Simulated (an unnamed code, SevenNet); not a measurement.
# Elastic constant C11 of grey tin (α-Sn): levels of theory against measurement

Reference value: 69 GPa (measured, low temperature, not corrected to a static lattice; as tabulated in Tanner et al. (2021), arXiv:2110.11888).

### Question
What do SevenNet-0, SevenNet-l3i5, LDA, PBE, PBEsol, r²SCAN give, and how far is each from the reference?

### Answer

```json
[
 {"level (code)": "SevenNet-0 (SevenNet)", "value (GPa)": "49.9", "cell (Å³/atom)": "36.64", "difference (%)": "-28"},
 {"level (code)": "SevenNet-l3i5 (SevenNet)", "value (GPa)": "34.5", "cell (Å³/atom)": "36.82", "difference (%)": "-50"},
 {"level (code)": "LDA (unnamed code)", "value (GPa)": "66.9", "cell (Å³/atom)": "33.89", "difference (%)": "-3.0"},
 {"level (code)": "PBE (unnamed code)", "value (GPa)": "55.1", "cell (Å³/atom)": "36.84", "difference (%)": "-20"},
 {"level (code)": "PBEsol (unnamed code)", "value (GPa)": "62.3", "cell (Å³/atom)": "34.94", "difference (%)": "-9.7"},
 {"level (code)": "r²SCAN (unnamed code)", "value (GPa)": "66.8", "cell (Å³/atom)": "35.38", "difference (%)": "-3.2"}
]
```

Nearest, and too close to rank with a margin of 5.0 % (twice that across the reference) picked here for doubts on the reference and the settings, and for temperature and zero-point motion: LDA (-3.0 %), r²SCAN (-3.2 %). Farthest off: SevenNet-l3i5 (-50 %).

The measured value isn't corrected to a static lattice, so vibrations enter the comparison.  LDA, PBE, PBEsol, r²SCAN: the solid has no gap at this level, which affects its response. Each level is taken at its own relaxed cell. Cutoffs differ between the levels. The unnamed code's density-functional and Hartree–Fock values are scalar-relativistic unless marked +SOC, with PAW data made under PBE.

Machine-learned potentials (SevenNet-0, SevenNet-l3i5) are trained on DFT data, which may include these solids.

Differences are worked out from the printed values.

The unnamed code is a program for electronic structure.
